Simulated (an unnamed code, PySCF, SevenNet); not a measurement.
# Lattice constant a of diamond: levels of theory against measurement

Reference value: 3.553 Å (measured, static lattice: zero-point anharmonic expansion removed, our sources range from 3.543 to 3.555; as tabulated in Mejia-Rodriguez and Trickey (2018), arXiv:1807.09216).

Task: What do SevenNet-l3i5, LDA, PBE, PBE-D3(BJ), r²SCAN+rVV10, B3LYP (VWN-RPA form), MP2, CCSD(T) give, and how far is each from the reference?

Result: 
| level (code) | value (Å) | error (%) |
|---|---|---|
| SevenNet-l3i5 | 3.571 | +0.51 |
| LDA (unnamed code) | 3.532 | -0.59 |
| PBE (unnamed code) | 3.572 | +0.53 |
| PBE-D3(BJ) (unnamed code) | 3.557 | +0.11 |
| r²SCAN+rVV10 (unnamed code) | 3.558 | +0.14 |
| B3LYP (VWN-RPA form) (unnamed code) | 3.568 | +0.42 |
| MP2 (PySCF) | 3.534 ± 0.02 | -0.53 |
| CCSD(T) (PySCF) | 3.549 ± 0.02 | -0.11 |

Once the reference is moved by up to 0.28 % (a margin picked here for doubts on the reference and the settings) and values within 0.10 % count as equal, the nearest can be PBE-D3(BJ) (+0.11 %), CCSD(T) (-0.11 %), r²SCAN+rVV10 (+0.14 %), B3LYP (VWN-RPA form) (+0.42 %), SevenNet-l3i5 (+0.51 %) or MP2 (-0.53 %). Within 1 %: SevenNet-l3i5, LDA, PBE, PBE-D3(BJ), r²SCAN+rVV10, B3LYP (VWN-RPA form), MP2, CCSD(T).

A ± on a computed value is a rough bar: the spread of its extrapolation, a floor set from checks against published values, or a statistical error. Cutoffs and k meshes differ between the levels. The unnamed code's density-functional and Hartree–Fock values are scalar-relativistic unless marked +SOC, with PAW data made under PBE.

Machine-learned potentials (SevenNet-l3i5) are trained on DFT data: a solid inside that data is no test of them.

Differences are worked out from the printed values.

The unnamed code is a quantum-chemistry and plane-wave program.
